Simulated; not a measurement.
# SiNH₂ (quartet): SPW92, PBE, r2SCAN over a scan of the distance Si1–N2, cc-pVDZ, part 2 of 3

Gaussian basis; cc-pVDZ, all electrons in the functionals.

## Step 17: PBE, 2.306 Å

Contents of in.yaml:

```yaml
crystal:
  periodic: [false, false, false]
  atoms:
    - {symbol: Si, position_ang: [0.000000, 0.000000, 0.701050]}
    - {symbol: N, position_ang: [0.000000, 0.000000, -1.604950]}
    - {symbol: H, position_ang: [0.000000, 1.301958, 1.384355]}
    - {symbol: H, position_ang: [0.000000, -1.301958, 1.384355]}
basis:
  gaussian: {orbitals: cc-pVDZ}
magnetization: {spin_polarized: true, initial_magnetization: 3}
hamiltonian: {xc: {name: PBE}}
output: {orbitals: {seedname: orbitals}}
```

The run is started by

```console
$ dft run in.yaml --threads 1 --pin off --events-out ev --progress --plain --max-ram 2393MiB
```

Output (excerpt; [...] marks lines left out):

```text
Functional definition: PBE
  name "PBE"
  cite "Perdew, Burke & Ernzerhof, Phys. Rev. Lett. 77, 3865 (1996) doi:10.1103/PhysRevLett.77.3865"
  parent pbe
[...]
552 factors; their error is unknown
[...]
mean field -9387.92753504 eV, -344.9999735468 hartree, gradient 6.9e-5 eV, S^2 3.764557; 3 other end points of the search recorded, 0 dependent functions left out
reference -9387.92756284 eV, -344.9999745685 hartree; 13, 10 occupied and 29, 32 virtual orbitals, 552 factors
Total energy: -9387.92756284 eV, -344.9999745685 hartree
```

Wall time 0.87 s (1 thread of Intel Xeon 6975P-C, shared host).

From the report: ⟨S²⟩ of the determinant 3.765 (pure quartet: 3.75).

From 1.849 Å: +0.629 eV.

## Step 18: PBE, 2.605 Å

Contents of in.yaml:

```yaml
crystal:
  periodic: [false, false, false]
  atoms:
    - {symbol: Si, position_ang: [0.000000, 0.000000, 0.795999]}
    - {symbol: N, position_ang: [0.000000, 0.000000, -1.809001]}
    - {symbol: H, position_ang: [0.000000, 1.301958, 1.479304]}
    - {symbol: H, position_ang: [0.000000, -1.301958, 1.479304]}
basis:
  gaussian: {orbitals: cc-pVDZ}
magnetization: {spin_polarized: true, initial_magnetization: 3}
hamiltonian: {xc: {name: PBE}}
output: {orbitals: {seedname: orbitals}}
```

Launched as before.

Output (excerpt; [...] marks lines left out):

```text
Functional definition: PBE
  name "PBE"
  cite "Perdew, Burke & Ernzerhof, Phys. Rev. Lett. 77, 3865 (1996) doi:10.1103/PhysRevLett.77.3865"
  parent pbe
[...]
552 factors; their error is unknown
[...]
mean field -9387.18201874 eV, -344.9725763282 hartree, gradient 4.8e-6 eV, S^2 3.806303; 5 other end points of the search recorded, 0 dependent functions left out
reference -9387.18204630 eV, -344.9725773409 hartree; 13, 10 occupied and 29, 32 virtual orbitals, 552 factors
Total energy: -9387.18204630 eV, -344.9725773409 hartree
```

It took 1.1 s on 1 thread of Intel Xeon 6975P-C, shared host.

From the report: ⟨S²⟩ of the determinant 3.806 (pure quartet: 3.75).

From 1.849 Å: +1.374 eV.

## Step 19: PBE, 3.021 Å

Contents of in.yaml:

```yaml
crystal:
  periodic: [false, false, false]
  atoms:
    - {symbol: Si, position_ang: [0.000000, 0.000000, 0.928102]}
    - {symbol: N, position_ang: [0.000000, 0.000000, -2.092898]}
    - {symbol: H, position_ang: [0.000000, 1.301958, 1.611407]}
    - {symbol: H, position_ang: [0.000000, -1.301958, 1.611407]}
basis:
  gaussian: {orbitals: cc-pVDZ}
magnetization: {spin_polarized: true, initial_magnetization: 3}
hamiltonian: {xc: {name: PBE}}
output: {orbitals: {seedname: orbitals}}
```

Same command.

Output (excerpt; [...] marks lines left out):

```text
Functional definition: PBE
  name "PBE"
  cite "Perdew, Burke & Ernzerhof, Phys. Rev. Lett. 77, 3865 (1996) doi:10.1103/PhysRevLett.77.3865"
  parent pbe
[...]
552 factors; their error is unknown
[...]
mean field -9386.56075848 eV, -344.9497454349 hartree, gradient 1.4e-5 eV, S^2 4.211364; 13 other end points of the search recorded, 0 dependent functions left out
reference -9386.56078620 eV, -344.9497464534 hartree; 13, 10 occupied and 29, 32 virtual orbitals, 552 factors
Total energy: -9386.56078620 eV, -344.9497464534 hartree
```

Wall time 3.9 s (1 thread of Intel Xeon 6975P-C, shared host).

From the report: ⟨S²⟩ of the determinant 4.211 (pure quartet: 3.75).

From 1.849 Å: +1.996 eV.

## Step 20: PBE, 3.432 Å

Contents of in.yaml:

```yaml
crystal:
  periodic: [false, false, false]
  atoms:
    - {symbol: Si, position_ang: [0.000000, 0.000000, 1.058616]}
    - {symbol: N, position_ang: [0.000000, 0.000000, -2.373384]}
    - {symbol: H, position_ang: [0.000000, 1.301958, 1.741921]}
    - {symbol: H, position_ang: [0.000000, -1.301958, 1.741921]}
basis:
  gaussian: {orbitals: cc-pVDZ}
magnetization: {spin_polarized: true, initial_magnetization: 3}
hamiltonian: {xc: {name: PBE}}
output: {orbitals: {seedname: orbitals}}
```

The command is unchanged.

Output (excerpt; [...] marks lines left out):

```text
Functional definition: PBE
  name "PBE"
  cite "Perdew, Burke & Ernzerhof, Phys. Rev. Lett. 77, 3865 (1996) doi:10.1103/PhysRevLett.77.3865"
  parent pbe
[...]
409 factors; integrals over basis functions are off by at most 1.2e-3 eV
[...]
mean field -9386.46910169 eV, -344.9463771100 hartree, gradient 8.4e-5 eV, S^2 4.278396; 10 other end points of the search recorded, 0 dependent functions left out
reference -9386.46913006 eV, -344.9463781524 hartree; 13, 10 occupied and 29, 32 virtual orbitals, 409 factors
Total energy: -9386.46913006 eV, -344.9463781524 hartree
```

Run time: 2.5 s. Hardware: 1 thread of Intel Xeon 6975P-C, shared host.

From the report: ⟨S²⟩ of the determinant 4.278 (pure quartet: 3.75). The determinant is far from a pure spin state, so its energy mixes those of several spin states (harmless only where they are near-degenerate, as at dissociation).

From 1.849 Å: +2.087 eV.

## Step 21: PBE, 3.965 Å

Contents of in.yaml:

```yaml
crystal:
  periodic: [false, false, false]
  atoms:
    - {symbol: Si, position_ang: [0.000000, 0.000000, 1.227873]}
    - {symbol: N, position_ang: [0.000000, 0.000000, -2.737127]}
    - {symbol: H, position_ang: [0.000000, 1.301958, 1.911178]}
    - {symbol: H, position_ang: [0.000000, -1.301958, 1.911178]}
basis:
  gaussian: {orbitals: cc-pVDZ}
magnetization: {spin_polarized: true, initial_magnetization: 3}
hamiltonian: {xc: {name: PBE}}
output: {orbitals: {seedname: orbitals}}
```

Launched as before.

Output (excerpt; [...] marks lines left out):

```text
Functional definition: PBE
  name "PBE"
  cite "Perdew, Burke & Ernzerhof, Phys. Rev. Lett. 77, 3865 (1996) doi:10.1103/PhysRevLett.77.3865"
  parent pbe
[...]
410 factors; integrals over basis functions are off by at most 1.2e-3 eV
[...]
mean field -9386.41410919 eV, -344.9443561726 hartree, gradient 2.1e-5 eV, S^2 4.314351; 12 other end points of the search recorded, 0 dependent functions left out
reference -9386.41414119 eV, -344.9443573488 hartree; 13, 10 occupied and 29, 32 virtual orbitals, 410 factors
Total energy: -9386.41414119 eV, -344.9443573488 hartree
```

It took 2.4 s on 1 thread of Intel Xeon 6975P-C, shared host.

From the report: ⟨S²⟩ of the determinant 4.314 (pure quartet: 3.75). The determinant is far from a pure spin state, so its energy mixes those of several spin states (harmless only where they are near-degenerate, as at dissociation).

From 1.849 Å: +2.142 eV.

## Step 22: PBE, 4.869 Å

Contents of in.yaml:

```yaml
crystal:
  periodic: [false, false, false]
  atoms:
    - {symbol: Si, position_ang: [0.000000, 0.000000, 1.514942]}
    - {symbol: N, position_ang: [0.000000, 0.000000, -3.354058]}
    - {symbol: H, position_ang: [0.000000, 1.301958, 2.198247]}
    - {symbol: H, position_ang: [0.000000, -1.301958, 2.198247]}
basis:
  gaussian: {orbitals: cc-pVDZ}
magnetization: {spin_polarized: true, initial_magnetization: 3}
hamiltonian: {xc: {name: PBE}}
output: {orbitals: {seedname: orbitals}}
```

Launched as before.

Output (excerpt; [...] marks lines left out):

```text
Functional definition: PBE
  name "PBE"
  cite "Perdew, Burke & Ernzerhof, Phys. Rev. Lett. 77, 3865 (1996) doi:10.1103/PhysRevLett.77.3865"
  parent pbe
[...]
407 factors; integrals over basis functions are off by at most 1.2e-3 eV
[...]
mean field -9386.37609928 eV, -344.9429593342 hartree, gradient 5.9e-6 eV, S^2 4.336301; 10 other end points of the search recorded, 0 dependent functions left out
reference -9386.37613056 eV, -344.9429604837 hartree; 13, 10 occupied and 29, 32 virtual orbitals, 407 factors
Total energy: -9386.37613056 eV, -344.9429604837 hartree
```

Run time: 2.3 s. Hardware: 1 thread of Intel Xeon 6975P-C, shared host.

From the report: ⟨S²⟩ of the determinant 4.336 (pure quartet: 3.75). The determinant is far from a pure spin state, so its energy mixes those of several spin states (harmless only where they are near-degenerate, as at dissociation).

From 1.849 Å: +2.180 eV.

## Step 23: PBE, 6.345 Å

Contents of in.yaml:

```yaml
crystal:
  periodic: [false, false, false]
  atoms:
    - {symbol: Si, position_ang: [0.000000, 0.000000, 1.244597]}
    - {symbol: N, position_ang: [0.000000, 0.000000, -5.100402]}
    - {symbol: H, position_ang: [0.000000, 1.301958, 1.927902]}
    - {symbol: H, position_ang: [0.000000, -1.301958, 1.927902]}
basis:
  gaussian: {orbitals: cc-pVDZ}
magnetization: {spin_polarized: true, initial_magnetization: 3}
hamiltonian: {xc: {name: PBE}}
output: {orbitals: {seedname: orbitals}}
```

Same command.

Output (excerpt; [...] marks lines left out):

```text
Functional definition: PBE
  name "PBE"
  cite "Perdew, Burke & Ernzerhof, Phys. Rev. Lett. 77, 3865 (1996) doi:10.1103/PhysRevLett.77.3865"
  parent pbe
[...]
407 factors; integrals over basis functions are off by at most 1.2e-3 eV
[...]
mean field -9386.36670888 eV, -344.9426142434 hartree, gradient 2.3e-5 eV, S^2 4.340860; 20 other end points of the search recorded, 0 dependent functions left out
reference -9386.36674347 eV, -344.9426155147 hartree; 13, 10 occupied and 29, 32 virtual orbitals, 407 factors
Total energy: -9386.36674347 eV, -344.9426155147 hartree
```

It took 4.9 s on 1 thread of Intel Xeon 6975P-C, shared host.

From the report: ⟨S²⟩ of the determinant 4.341 (pure quartet: 3.75). The determinant is far from a pure spin state, so its energy mixes those of several spin states (harmless only where they are near-degenerate, as at dissociation).

From 1.849 Å: +2.190 eV.

## Step 24: r2SCAN, 1.471 Å

Contents of in.yaml:

```yaml
crystal:
  periodic: [false, false, false]
  atoms:
    - {symbol: Si, position_ang: [0.000000, 0.000000, 0.435893]}
    - {symbol: N, position_ang: [0.000000, 0.000000, -1.035107]}
    - {symbol: H, position_ang: [0.000000, 1.301958, 1.119198]}
    - {symbol: H, position_ang: [0.000000, -1.301958, 1.119198]}
basis:
  gaussian: {orbitals: cc-pVDZ}
magnetization: {spin_polarized: true, initial_magnetization: 3}
hamiltonian: {xc: {name: r2SCAN}}
output: {forces: true}
```

The command is unchanged.

Output:

```text
Functional definition: r2SCAN
  name "r2SCAN"
  cite "Furness, Kaplan, Ning, Perdew & Sun, J. Phys. Chem. Lett. 11, 8208 (2020) doi:10.1021/acs.jpclett.0c02405"
  cite "Furness, Kaplan, Ning, Perdew & Sun, J. Phys. Chem. Lett. 11, 9248 (2020) doi:10.1021/acs.jpclett.0c03077"
  parent r2scan
  parameter k0 = 0.174
  parameter k1 = 0.065
  parameter a1 = 4.9479
  exchange = r2scan_x(k0 = k0, k1 = k1, a1 = a1)
  correlation = r2scan_c
552 factors; their error is unknown
mean field evaluation 1: about -9387.9849 eV, gradient 2.2e1 eV
mean field evaluation 2: about -9378.3435 eV, gradient 4.4e1 eV
mean field evaluation 4: about -9390.4025 eV, gradient 1.3e0 eV
mean field evaluation 8: about -9390.4169 eV, gradient 4.4e-2 eV
mean field evaluation 16: about -9390.4046 eV, gradient 3.4e-5 eV
mean field evaluation 32: about -9390.0475 eV, gradient 9.6e-1 eV
mean field -9390.40464517 eV, -345.0910056652 hartree, gradient 5.5e-6 eV, S^2 3.762453; 4 other end points of the search recorded, 0 dependent functions left out
the calculation of the forces begins
reference -9390.40465467 eV, -345.0910060143 hartree; 13, 10 occupied and 29, 32 virtual orbitals, 552 factors
Total energy: -9390.40465467 eV, -345.0910060143 hartree
Atom 0 at     0.000000     0.000000     0.435893 Å, force     0.000000     0.000000    17.559804 eV/Å
Atom 1 at     0.000000     0.000000    -1.035107 Å, force     0.000000    -0.000000   -18.151433 eV/Å
Atom 2 at     0.000000     1.301958     1.119198 Å, force    -0.000000     0.240747     0.295814 eV/Å
Atom 3 at     0.000000    -1.301958     1.119198 Å, force    -0.000000    -0.240747     0.295814 eV/Å
Dipole moment:     0.000000    -0.000000     0.211736 e Å
```

It took 4 s on 1 thread of Intel Xeon 6975P-C, shared host.

From the report: ⟨S²⟩ of the determinant 3.762 (pure quartet: 3.75).

## Step 25: r2SCAN, 1.672 Å

Contents of in.yaml:

```yaml
crystal:
  periodic: [false, false, false]
  atoms:
    - {symbol: Si, position_ang: [0.000000, 0.000000, 0.499721]}
    - {symbol: N, position_ang: [0.000000, 0.000000, -1.172279]}
    - {symbol: H, position_ang: [0.000000, 1.301958, 1.183026]}
    - {symbol: H, position_ang: [0.000000, -1.301958, 1.183026]}
basis:
  gaussian: {orbitals: cc-pVDZ}
magnetization: {spin_polarized: true, initial_magnetization: 3}
hamiltonian: {xc: {name: r2SCAN}}
output: {forces: true}
```

Launched as before.

Output:

```text
Functional definition: r2SCAN
  name "r2SCAN"
  cite "Furness, Kaplan, Ning, Perdew & Sun, J. Phys. Chem. Lett. 11, 8208 (2020) doi:10.1021/acs.jpclett.0c02405"
  cite "Furness, Kaplan, Ning, Perdew & Sun, J. Phys. Chem. Lett. 11, 9248 (2020) doi:10.1021/acs.jpclett.0c03077"
  parent r2scan
  parameter k0 = 0.174
  parameter k1 = 0.065
  parameter a1 = 4.9479
  exchange = r2scan_x(k0 = k0, k1 = k1, a1 = a1)
  correlation = r2scan_c
552 factors; their error is unknown
mean field evaluation 1: about -9391.4953 eV, gradient 1.5e1 eV
mean field evaluation 2: about -9391.1210 eV, gradient 1.7e1 eV
mean field evaluation 4: about -9392.6219 eV, gradient 5.7e-1 eV
mean field evaluation 8: about -9392.6146 eV, gradient 1.1e-2 eV
mean field evaluation 16: about -9391.7747 eV, gradient 6.8e0 eV
mean field -9392.61462126 eV, -345.1722207883 hartree, gradient 1.4e-5 eV, S^2 3.764113; 1 other end points of the search recorded, 0 dependent functions left out
the calculation of the forces begins
reference -9392.61463043 eV, -345.1722211253 hartree; 13, 10 occupied and 29, 32 virtual orbitals, 552 factors
Total energy: -9392.61463043 eV, -345.1722211253 hartree
Atom 0 at     0.000000     0.000000     0.499721 Å, force     0.000000     0.000000     5.248700 eV/Å
Atom 1 at     0.000000     0.000000    -1.172279 Å, force    -0.000000     0.000000    -5.624091 eV/Å
Atom 2 at     0.000000     1.301958     1.183026 Å, force    -0.000000     0.191452     0.187695 eV/Å
Atom 3 at     0.000000    -1.301958     1.183026 Å, force    -0.000000    -0.191452     0.187695 eV/Å
Dipole moment:     0.000000     0.000000     0.235263 e Å
```

It took 1.8 s on 1 thread of Intel Xeon 6975P-C, shared host.

From the report: ⟨S²⟩ of the determinant 3.764 (pure quartet: 3.75).

## Step 26: r2SCAN, 1.849 Å

Contents of in.yaml:

```yaml
crystal:
  periodic: [false, false, false]
  atoms:
    - {symbol: Si, position_ang: [0.000000, 0.000000, 0.555774]}
    - {symbol: N, position_ang: [0.000000, 0.000000, -1.292740]}
    - {symbol: H, position_ang: [0.000000, 1.301958, 1.239079]}
    - {symbol: H, position_ang: [0.000000, -1.301958, 1.239079]}
basis:
  gaussian: {orbitals: cc-pVDZ}
magnetization: {spin_polarized: true, initial_magnetization: 3}
hamiltonian: {xc: {name: r2SCAN}}
output: {forces: true}
```

The command is unchanged.

Output:

```text
Functional definition: r2SCAN
  name "r2SCAN"
  cite "Furness, Kaplan, Ning, Perdew & Sun, J. Phys. Chem. Lett. 11, 8208 (2020) doi:10.1021/acs.jpclett.0c02405"
  cite "Furness, Kaplan, Ning, Perdew & Sun, J. Phys. Chem. Lett. 11, 9248 (2020) doi:10.1021/acs.jpclett.0c03077"
  parent r2scan
  parameter k0 = 0.174
  parameter k1 = 0.065
  parameter a1 = 4.9479
  exchange = r2scan_x(k0 = k0, k1 = k1, a1 = a1)
  correlation = r2scan_c
552 factors; their error is unknown
mean field evaluation 1: about -9392.2757 eV, gradient 1.2e1 eV
mean field evaluation 2: about -9392.0232 eV, gradient 1.4e1 eV
mean field evaluation 4: about -9393.1351 eV, gradient 4.8e-1 eV
mean field evaluation 8: about -9393.1254 eV, gradient 1.1e-2 eV
mean field -9393.12535399 eV, -345.1909898701 hartree, gradient 8.7e-5 eV, S^2 3.765695; 0 other end points of the search recorded, 0 dependent functions left out
the calculation of the forces begins
reference -9393.12536307 eV, -345.1909902039 hartree; 13, 10 occupied and 29, 32 virtual orbitals, 552 factors
Total energy: -9393.12536307 eV, -345.1909902039 hartree
Atom 0 at     0.000000     0.000000     0.555774 Å, force     0.000000     0.000000     0.486075 eV/Å
Atom 1 at     0.000000     0.000000    -1.292740 Å, force    -0.000000    -0.000000    -0.774276 eV/Å
Atom 2 at     0.000000     1.301958     1.239079 Å, force    -0.000000     0.188090     0.144100 eV/Å
Atom 3 at     0.000000    -1.301958     1.239079 Å, force    -0.000000    -0.188090     0.144100 eV/Å
Dipole moment:     0.000000    -0.000000     0.266213 e Å
```

Wall time 1.3 s (1 thread of Intel Xeon 6975P-C, shared host).

From the report: ⟨S²⟩ of the determinant 3.766 (pure quartet: 3.75).

## Step 27: r2SCAN, 2.074 Å

Contents of in.yaml:

```yaml
crystal:
  periodic: [false, false, false]
  atoms:
    - {symbol: Si, position_ang: [0.000000, 0.000000, 0.627378]}
    - {symbol: N, position_ang: [0.000000, 0.000000, -1.446622]}
    - {symbol: H, position_ang: [0.000000, 1.301958, 1.310683]}
    - {symbol: H, position_ang: [0.000000, -1.301958, 1.310683]}
basis:
  gaussian: {orbitals: cc-pVDZ}
magnetization: {spin_polarized: true, initial_magnetization: 3}
hamiltonian: {xc: {name: r2SCAN}}
output: {forces: true}
```

Launched as before.

Output:

```text
Functional definition: r2SCAN
  name "r2SCAN"
  cite "Furness, Kaplan, Ning, Perdew & Sun, J. Phys. Chem. Lett. 11, 8208 (2020) doi:10.1021/acs.jpclett.0c02405"
  cite "Furness, Kaplan, Ning, Perdew & Sun, J. Phys. Chem. Lett. 11, 9248 (2020) doi:10.1021/acs.jpclett.0c03077"
  parent r2scan
  parameter k0 = 0.174
  parameter k1 = 0.065
  parameter a1 = 4.9479
  exchange = r2scan_x(k0 = k0, k1 = k1, a1 = a1)
  correlation = r2scan_c
552 factors; their error is unknown
mean field evaluation 1: about -9392.1913 eV, gradient 1.2e1 eV
mean field evaluation 2: about -9391.5289 eV, gradient 1.6e1 eV
mean field evaluation 4: about -9392.9698 eV, gradient 5.3e-1 eV
mean field evaluation 8: about -9392.9605 eV, gradient 6.2e-2 eV
mean field evaluation 16: about -9392.9605 eV, gradient 1.4e-5 eV
mean field -9392.96054391 eV, -345.1849332112 hartree, gradient 1.4e-5 eV, S^2 3.769645; 0 other end points of the search recorded, 0 dependent functions left out
the calculation of the forces begins
reference -9392.96055290 eV, -345.1849335418 hartree; 13, 10 occupied and 29, 32 virtual orbitals, 552 factors
Total energy: -9392.96055290 eV, -345.1849335418 hartree
Atom 0 at     0.000000     0.000000     0.627378 Å, force    -0.000000    -0.000000    -2.038819 eV/Å
Atom 1 at     0.000000     0.000000    -1.446622 Å, force     0.000000     0.000000     1.792307 eV/Å
Atom 2 at     0.000000     1.301958     1.310683 Å, force     0.000000     0.209306     0.123256 eV/Å
Atom 3 at     0.000000    -1.301958     1.310683 Å, force     0.000000    -0.209306     0.123256 eV/Å
Dipole moment:     0.000000    -0.000000     0.297142 e Å
```

Wall time 1.4 s (1 thread of Intel Xeon 6975P-C, shared host).

From the report: ⟨S²⟩ of the determinant 3.770 (pure quartet: 3.75).

From 1.849 Å: +0.165 eV.

## Step 28: r2SCAN, 2.306 Å

Contents of in.yaml:

```yaml
crystal:
  periodic: [false, false, false]
  atoms:
    - {symbol: Si, position_ang: [0.000000, 0.000000, 0.701050]}
    - {symbol: N, position_ang: [0.000000, 0.000000, -1.604950]}
    - {symbol: H, position_ang: [0.000000, 1.301958, 1.384355]}
    - {symbol: H, position_ang: [0.000000, -1.301958, 1.384355]}
basis:
  gaussian: {orbitals: cc-pVDZ}
magnetization: {spin_polarized: true, initial_magnetization: 3}
hamiltonian: {xc: {name: r2SCAN}}
```

Launched as before.

Output (excerpt; [...] marks lines left out):

```text
Functional definition: r2SCAN
  name "r2SCAN"
  cite "Furness, Kaplan, Ning, Perdew & Sun, J. Phys. Chem. Lett. 11, 8208 (2020) doi:10.1021/acs.jpclett.0c02405"
  cite "Furness, Kaplan, Ning, Perdew & Sun, J. Phys. Chem. Lett. 11, 9248 (2020) doi:10.1021/acs.jpclett.0c03077"
  parent r2scan
[...]
552 factors; their error is unknown
[...]
mean field -9392.43354051 eV, -345.1655661937 hartree, gradient 4.2e-5 eV, S^2 3.789404; 0 other end points of the search recorded, 0 dependent functions left out
reference -9392.43354946 eV, -345.1655665226 hartree; 13, 10 occupied and 29, 32 virtual orbitals, 552 factors
Total energy: -9392.43354946 eV, -345.1655665226 hartree
```

Run time: 1.1 s. Hardware: 1 thread of Intel Xeon 6975P-C, shared host.

From the report: ⟨S²⟩ of the determinant 3.789 (pure quartet: 3.75).

From 1.849 Å: +0.692 eV.

## Step 29: r2SCAN, 2.605 Å

Contents of in.yaml:

```yaml
crystal:
  periodic: [false, false, false]
  atoms:
    - {symbol: Si, position_ang: [0.000000, 0.000000, 0.795999]}
    - {symbol: N, position_ang: [0.000000, 0.000000, -1.809001]}
    - {symbol: H, position_ang: [0.000000, 1.301958, 1.479304]}
    - {symbol: H, position_ang: [0.000000, -1.301958, 1.479304]}
basis:
  gaussian: {orbitals: cc-pVDZ}
magnetization: {spin_polarized: true, initial_magnetization: 3}
hamiltonian: {xc: {name: r2SCAN}}
output: {forces: true}
```

Same command.

Output:

```text
Functional definition: r2SCAN
  name "r2SCAN"
  cite "Furness, Kaplan, Ning, Perdew & Sun, J. Phys. Chem. Lett. 11, 8208 (2020) doi:10.1021/acs.jpclett.0c02405"
  cite "Furness, Kaplan, Ning, Perdew & Sun, J. Phys. Chem. Lett. 11, 9248 (2020) doi:10.1021/acs.jpclett.0c03077"
  parent r2scan
  parameter k0 = 0.174
  parameter k1 = 0.065
  parameter a1 = 4.9479
  exchange = r2scan_x(k0 = k0, k1 = k1, a1 = a1)
  correlation = r2scan_c
552 factors; their error is unknown
mean field evaluation 1: about -9388.4983 eV, gradient 1.7e1 eV
mean field evaluation 2: about -9367.9361 eV, gradient 4.7e1 eV
mean field evaluation 4: about -9391.5303 eV, gradient 4.0e0 eV
mean field evaluation 8: about -9391.7253 eV, gradient 1.6e-1 eV
mean field evaluation 16: about -9391.7124 eV, gradient 5.3e-4 eV
mean field evaluation 32: about -9390.8260 eV, gradient 4.2e-3 eV
mean field -9391.71240658 eV, -345.1390650105 hartree, gradient 1.8e-5 eV, S^2 3.984730; 4 other end points of the search recorded, 0 dependent functions left out
the calculation of the forces begins
reference -9391.71241562 eV, -345.1390653427 hartree; 13, 10 occupied and 29, 32 virtual orbitals, 552 factors
Total energy: -9391.71241562 eV, -345.1390653427 hartree
Atom 0 at     0.000000     0.000000     0.795999 Å, force    -0.000000    -0.000000    -2.383841 eV/Å
Atom 1 at     0.000000     0.000000    -1.809001 Å, force     0.000000     0.000000     2.056241 eV/Å
Atom 2 at     0.000000     1.301958     1.479304 Å, force    -0.000000     0.312563     0.163800 eV/Å
Atom 3 at     0.000000    -1.301958     1.479304 Å, force     0.000000    -0.312563     0.163800 eV/Å
Dipole moment:    -0.000000     0.000000     0.291398 e Å
```

It took 3.6 s on 1 thread of Intel Xeon 6975P-C, shared host.

From the report: ⟨S²⟩ of the determinant 3.985 (pure quartet: 3.75).

From 1.849 Å: +1.413 eV.

[end of part 2 of 3]
